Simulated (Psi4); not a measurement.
# C2H5N (N-methylmethanimine) at SVWN5/aug-cc-pVDZ

Aim: the energy change on altering one bond length of C2H5N (N-methylmethanimine) at SVWN5/aug-cc-pVDZ, from 2 runs. 

Program for the calculation: Psi4 1.11.

**The experiment to reproduce.**

NIST CCCBDB quotes, for the gas: dipole moment 1.53 D.

How close the calculation comes is told below.

## 1. The system as given

C2H5N has 8 atoms, charge 0, and is taken as a singlet. SMILES: `C=NC`. Geometry: relaxed at PBE0-D4/def2-TZVP.

Bond lengths: C1–N2 1.257 Å, N2–C3 1.439 Å, C1–H4 1.100 Å, C1–H5 1.090 Å, C3–H6 1.100 Å, C3–H7 1.093 Å, C3–H8 1.093 Å. Angles: C1–N2–C3 117.9°, N2–C1–H4 123.2°, N2–C1–H5 119.4°, N2–C3–H6 113.7°, N2–C3–H7 109.0°, N2–C3–H8 109.1°, H4–C1–H5 117.3°, H6–C3–H7 109.1°, H6–C3–H8 109.1°, H7–C3–H8 106.7°.

## 2. Energy and forces at SVWN5/aug-cc-pVDZ

Input file input.inp:

```
memory 1600 MB

molecule molecule1 {
  0 1
  C     -1.34227247     1.41464898    -1.49156083
  N      0.84281785     0.59224017    -1.05522307
  C      1.17862218    -1.06580553     1.07355341
  H     -2.99559385     0.93012320    -0.32862337
  H     -1.64897502     2.67169479    -3.09329269
  H     -0.57239804    -1.43468007     2.13104415
  H      1.95813421    -2.86123433     0.41196030
  H      2.57966513    -0.24679823     2.35214211
  units au
  symmetry c1
}

set basis aug-cc-pVDZ
set puream true
set e_convergence 1e-09
set d_convergence 1e-08
set scf_type pk
set dft_radial_points 99
set dft_spherical_points 590

e_tot, wfn = gradient('scf', dft_functional={"name": "SVWN5", "x_functionals": {"LDA_X": {}}, "c_functionals": {"LDA_C_VWN": {}}}, return_wfn=True)
print_variables()
```

The run is started by

```
$ psi4 input.inp input.out -n 1
```

input.out:

```text
Psi4 1.11 release

gradient() will perform analytic gradient computation.

   => Loading Basis Set <=

    Name: AUG-CC-PVDZ
    Role: ORBITAL
    Keyword: BASIS

         ---------------------------------------------------------
                                   SCF
                              RKS Reference
                        1 Threads,   1525 MiB Core
         ---------------------------------------------------------

  ==> Geometry <==

    Molecular point group: c1
    Full point group: C1

    Geometry (in Bohr), charge = 0, multiplicity = 1:

       Center              X                  Y                   Z               Mass
    ------------   -----------------  -----------------  -----------------  -----------------
         C           -1.554941788602     1.146748004177    -1.066217851268    12.000000000000
         N            0.630148531398     0.324339194177    -0.629880091268    14.003074004430
         C            0.965952861398    -1.333706505823     1.498896388732    12.000000000000
         H           -3.208263168602     0.662222224177     0.096719608732     1.007825032230
         H           -1.861644338602     2.403793814177    -2.667949711268     1.007825032230
         H           -0.785067358602    -1.702581045823     2.556387128732     1.007825032230
         H            1.745464891398    -3.129135305823     0.837303278732     1.007825032230
         H            2.366995811398    -0.514699205823     2.777485088732     1.007825032230

  Running in c1 symmetry.

  Rotational constants: A =      1.79800  B =      0.35970  C =      0.31723 [cm^-1]
  Rotational constants: A =  53902.83138  B =  10783.61360  C =   9510.19517 [MHz]
  Nuclear repulsion =   72.513254339287073

  Charge       = 0
  Multiplicity = 1
  Electrons    = 24
  Nalpha       = 12
  Nbeta        = 12

  ==> Algorithm <==

  SCF Algorithm Type is PK.
  DIIS enabled.
  MOM disabled.
  Fractional occupation disabled.
  Guess Type is SAD.
  Energy threshold   = 1.00e-09
  Density threshold  = 1.00e-08
  Integral threshold = 1.00e-12

  ==> Primary Basis <==

  Basis Set: AUG-CC-PVDZ
    Blend: AUG-CC-PVDZ
    Number of shells: 52
    Number of basis functions: 114
    Number of Cartesian functions: 120
    Spherical Harmonics?: true
    Max angular momentum: 2

  ==> DFT Potential <==

   => LibXC <=

    Version 7.1.2

   => Composite Functional: SVWN5 <=

    Slater exchange
    Vosko, Wilk & Nusair (VWN5)

    Deriv               =              1
    GGA                 =          FALSE
    Meta                =          FALSE

    Exchange Hybrid     =          FALSE
    MP2 Hybrid          =          FALSE

   => Exchange Functionals <=

    1.0000         XC_LDA_X

   => Correlation Functionals <=

    1.0000     XC_LDA_C_VWN

   => LibXC Density Thresholds  <==

    XC_LDA_C_VWN:  1.00E-15
    XC_LDA_X:  1.00E-15

   => Molecular Quadrature <=

    Radial Scheme          =       TREUTLER
    Pruning Scheme         =           NONE
    Nuclear Scheme         =       TREUTLER

    Blocking Scheme        =         OCTREE
    BS radius alpha        =              1
    Pruning alpha          =              1
    Radial Points          =             99
    Spherical Points       =            590
    Total Points           =         447202
    Total Blocks           =           3199
    Max Points             =            256
    Max Functions          =            114
    Weights Tolerance      =       1.00E-15

  ==> Integral Setup <==

  Using in-core PK algorithm.
   Calculation information:
      Number of atoms:                   8
      Number of AO shells:              52
      Number of primitives:            110
      Number of atomic orbitals:       120
      Number of basis functions:       114

      Integral cutoff                 1.00e-12
      Number of threads:                 1

  Performing in-core PK
  Using 42974580 doubles for integral storage.
  We computed 950010 shell quartets total.
  Whereas there are 950131 unique shell quartets.

  ==> DiskJK: Disk-Based J/K Matrices <==

    J tasked:                  Yes
    K tasked:                   No
    wK tasked:                  No
    Memory [MiB]:             1029
    Schwarz Cutoff:          1E-12

  Cached 25.0% of DFT collocation blocks in 0.090 [GiB].

  Minimum eigenvalue in the overlap matrix is 2.6672272987E-04.
  Reciprocal condition number of the overlap matrix is 2.4447676602E-05.
    Using symmetric orthogonalization.

  ==> Pre-Iterations <==

  SCF Guess: Superposition of Atomic Densities via on-the-fly atomic UHF (no occupation information).

   -------------------------
    Irrep   Nso     Nmo
   -------------------------
     A        114     114
   -------------------------
    Total     114     114
   -------------------------

  ==> Iterations <==

                        Total Energy        Delta E     RMS |[F,P]|

   @RKS iter SAD:  -132.21545655615427   -1.32215e+02   0.00000e+00
   @RKS iter   1:  -132.25521689264573   -3.97603e-02   8.29758e-03 DIIS/ADIIS
   @RKS iter   2:  -129.97521420533121    2.28000e+00   1.74758e-02 DIIS/ADIIS
   @RKS iter   3:  -132.58908256785367   -2.61387e+00   5.07170e-03 DIIS/ADIIS
   @RKS iter   4:  -132.71174153974303   -1.22659e-01   2.45007e-03 DIIS/ADIIS
   @RKS iter   5:  -132.74419083607671   -3.24493e-02   7.14532e-04 DIIS/ADIIS
   @RKS iter   6:  -132.74752775827019   -3.33692e-03   2.00200e-04 DIIS/ADIIS
   @RKS iter   7:  -132.74780321724484   -2.75459e-04   1.82699e-05 DIIS
   @RKS iter   8:  -132.74780553091929   -2.31367e-06   2.68332e-06 DIIS
   @RKS iter   9:  -132.74780556991200   -3.89927e-08   8.82191e-07 DIIS
   @RKS iter  10:  -132.74780557545517   -5.54317e-09   1.24046e-07 DIIS
   @RKS iter  11:  -132.74780557554922   -9.40474e-11   2.75649e-08 DIIS
   @RKS iter  12:  -132.74780557555425   -5.03064e-12   4.19132e-09 DIIS
  Energy and wave function converged.

  ==> Post-Iterations <==

   Electrons on quadrature grid:
      Ntotal   =   24.0000006494 ; deviation = 6.494e-07

    Orbital Energies [Eh]
    ---------------------

    Doubly Occupied:

       1A    -13.873186     2A     -9.817855     3A     -9.800294
       4A     -0.849244     5A     -0.648727     6A     -0.524898
       7A     -0.436173     8A     -0.419210     9A     -0.397553
      10A     -0.336759    11A     -0.282246    12A     -0.219007

    Virtual:

      13A     -0.063306    14A     -0.013603    15A      0.007089
      16A      0.014869    17A      0.027887    18A      0.037352
      19A      0.046398    20A      0.066779    21A      0.084386
      22A      0.089666    23A      0.092826    24A      0.101617
      25A      0.104993    26A      0.109927    27A      0.130821
      28A      0.134594    29A      0.142877    30A      0.157358
      31A      0.168138    32A      0.180619    33A      0.229276
      34A      0.233140    35A      0.236001    36A      0.276568
      37A      0.288856    38A      0.293590    39A      0.308805
      40A      0.323032    41A      0.328518    42A      0.339823
      43A      0.352995    44A      0.389893    45A      0.399046
      46A      0.408139    47A      0.420694    48A      0.428276
      49A      0.428648    50A      0.463808    51A      0.475357
      52A      0.479892    53A      0.495391    54A      0.512732
      55A      0.526380    56A      0.538325    57A      0.551163
      58A      0.563595    59A      0.590828    60A      0.602670
      61A      0.617912    62A      0.653234    63A      0.664095
      64A      0.680990    65A      0.751047    66A      0.769149
      67A      0.775181    68A      0.792271    69A      0.836538
      70A      0.877356    71A      0.913165    72A      0.980411
      73A      0.991172    74A      1.133934    75A      1.136374
      76A      1.156189    77A      1.282439    78A      1.310291
      79A      1.326316    80A      1.341562    81A      1.382685
      82A      1.427102    83A      1.453724    84A      1.471102
      85A      1.564224    86A      1.579075    87A      1.615171
      88A      1.660059    89A      1.714685    90A      1.722804
      91A      1.764818    92A      1.797869    93A      1.837516
      94A      1.842609    95A      1.860329    96A      1.886403
      97A      1.960516    98A      1.983968    99A      2.065851
     100A      2.086694   101A      2.184383   102A      2.207321
     103A      2.254464   104A      2.324948   105A      2.363040
     106A      2.434134   107A      2.477734   108A      2.530679
     109A      2.550997   110A      2.556868   111A      2.611002
     112A      2.846754   113A      2.948051   114A      3.058968

    Final Occupation by Irrep:
              A
    DOCC [    12 ]
    NA   [    12 ]
    NB   [    12 ]

  @RKS Final Energy:  -132.74780557555425

   => Energetics <=

    Nuclear Repulsion Energy =             72.5132543392870730
    One-Electron Energy =                -322.7689047761578536
    Two-Electron Energy =                 135.8444197812547429
    DFT Exchange-Correlation Energy =     -18.3365749199382115
    Empirical Dispersion Energy =           0.0000000000000000
    VV10 Nonlocal Energy =                  0.0000000000000000
    Total Energy =                       -132.7478055755542528

Computation Completed

Properties will be evaluated at   0.000000,   0.000000,   0.000000 [a0]

Properties computed using the SCF density matrix

 Multipole Moments:

 ------------------------------------------------------------------------------------
     Multipole            Electronic (a.u.)      Nuclear  (a.u.)        Total (a.u.)
 ------------------------------------------------------------------------------------

 L = 1.  Multiply by 2.5417464519 to convert [e a0] to [Debye]
 Dipole X            :          0.4247117           -0.8654080           -0.4406963
 Dipole Y            :          0.9835819           -1.1317762           -0.1481943
 Dipole Z            :         -1.4533491            1.7868560            0.3335069
 Magnitude           :                                                    0.5721902

 ------------------------------------------------------------------------------------

	total time  =         22 seconds =       0.37 minutes

         ------------------------------------------------------------
                                   SCF GRAD
         ------------------------------------------------------------

  ==> Geometry <==

    Molecular point group: c1
    Full point group: C1

    Geometry (in Bohr), charge = 0, multiplicity = 1:

       Center              X                  Y                   Z               Mass
    ------------   -----------------  -----------------  -----------------  -----------------
         C           -1.554941788602     1.146748004177    -1.066217851268    12.000000000000
         N            0.630148531398     0.324339194177    -0.629880091268    14.003074004430
         C            0.965952861398    -1.333706505823     1.498896388732    12.000000000000
         H           -3.208263168602     0.662222224177     0.096719608732     1.007825032230
         H           -1.861644338602     2.403793814177    -2.667949711268     1.007825032230
         H           -0.785067358602    -1.702581045823     2.556387128732     1.007825032230
         H            1.745464891398    -3.129135305823     0.837303278732     1.007825032230
         H            2.366995811398    -0.514699205823     2.777485088732     1.007825032230

  Nuclear repulsion =   72.513254339287073

  ==> Basis Set <==

  Basis Set: AUG-CC-PVDZ
    Blend: AUG-CC-PVDZ
    Number of shells: 52
    Number of basis functions: 114
    Number of Cartesian functions: 120
    Spherical Harmonics?: true
    Max angular momentum: 2

  ==> DirectJKGrad: Integral-Direct SCF Gradients <==

    Gradient:                    1
    J tasked:                  Yes
    K tasked:                   No
    wK tasked:                  No
    Integrals threads:           1
    Schwarz Cutoff:          1E-12

  ==> DFT Potential <==

   => LibXC <=

    Version 7.1.2

   => Composite Functional: SVWN5 <=

    Slater exchange
    Vosko, Wilk & Nusair (VWN5)

    Deriv               =              1
    GGA                 =          FALSE
    Meta                =          FALSE

    Exchange Hybrid     =          FALSE
    MP2 Hybrid          =          FALSE

   => Exchange Functionals <=

    1.0000         XC_LDA_X

   => Correlation Functionals <=

    1.0000     XC_LDA_C_VWN

   => LibXC Density Thresholds  <==

    XC_LDA_C_VWN:  1.00E-15
    XC_LDA_X:  1.00E-15

   => Molecular Quadrature <=

    Radial Scheme          =       TREUTLER
    Pruning Scheme         =           NONE
    Nuclear Scheme         =       TREUTLER

    Blocking Scheme        =         OCTREE
    BS radius alpha        =              1
    Pruning alpha          =              1
    Radial Points          =             99
    Spherical Points       =            590
    Total Points           =         447202
    Total Blocks           =           3199
    Max Points             =            256
    Max Functions          =            114
    Weights Tolerance      =       1.00E-15

  -Total Gradient:
     Atom            X                  Y                   Z
    ------   -----------------  -----------------  -----------------
       1        0.004253652936    -0.002577987123     0.002116073374
       2       -0.015088034938     0.008469496646    -0.006642263411
       3        0.002201679584    -0.008817422975     0.011110854615
       4        0.009133082348     0.003598205607    -0.007676300222
       5        0.001455735335    -0.007068618650     0.009060191524
       6        0.010204527981     0.001471595099    -0.005195956493
       7       -0.004566931532     0.008883383416     0.003374140299
       8       -0.007592910510    -0.003961912274    -0.006142580474

	total time  =          8 seconds =       0.13 minutes

  Variable Map:
  ----------------------------------------------------------------------------
  "CURRENT ENERGY"              =>    -132.747805575554
  "CURRENT REFERENCE ENERGY"    =>    -132.747805575554
  "DD SOLVATION ENERGY"         =>       0.000000000000
  "DFT FUNCTIONAL TOTAL ENERGY" =>    -132.747805575554
  "DFT TOTAL ENERGY"            =>    -132.747805575554
  "DFT VV10 ENERGY"             =>       0.000000000000
  "DFT XC ENERGY"               =>     -18.336574919938
  "GRID ELECTRONS ALPHA"        =>      12.000000324690
  "GRID ELECTRONS BETA"         =>      12.000000324690
  "GRID ELECTRONS TOTAL"        =>      24.000000649380
  "NUCLEAR REPULSION ENERGY"    =>      72.513254339287
  "ONE-ELECTRON ENERGY"         =>    -322.768904776158
  "PCM POLARIZATION ENERGY"     =>       0.000000000000
  "PE ENERGY"                   =>       0.000000000000
  "SCF ITERATION ENERGY"        =>    -132.747805575554
  "SCF ITERATIONS"              =>      12.000000000000
  "SCF TOTAL ENERGY"            =>    -132.747805575554
  "TWO-ELECTRON ENERGY"         =>     135.844419781255
  "XC GRID RADIAL POINTS"       =>      99.000000000000
  "XC GRID SPHERICAL POINTS"    =>     590.000000000000
  "XC GRID TOTAL POINTS"        =>  447202.000000000000

  Array Variable Map:
  ----------------------------------------------------------------------------
  "CURRENT DIPOLE"              =>      -0.440696321903 ... 0.333506912801 1 by 3
  "CURRENT GRADIENT"            =>       0.004253652936 ... -0.006142580474 8 by 3
  "DFT TOTAL GRADIENT"          =>       0.004253652936 ... -0.006142580474 8 by 3
  "SCF DIPOLE"                  =>      -0.440696321903 ... 0.333506912801 1 by 3
  "SCF TOTAL ENERGIES"          =>    -132.215456556154 ... -132.747805575554 1 by 13
  "SCF TOTAL GRADIENT"          =>       0.004253652936 ... -0.006142580474 8 by 3

    Psi4 run time: 0:00:29.91
```

It took 31 s on 1 thread of AMD EPYC 7B13 (Zen 3), shared host; peak memory 0.68 GiB.

(Continued in part 2 of 2.)
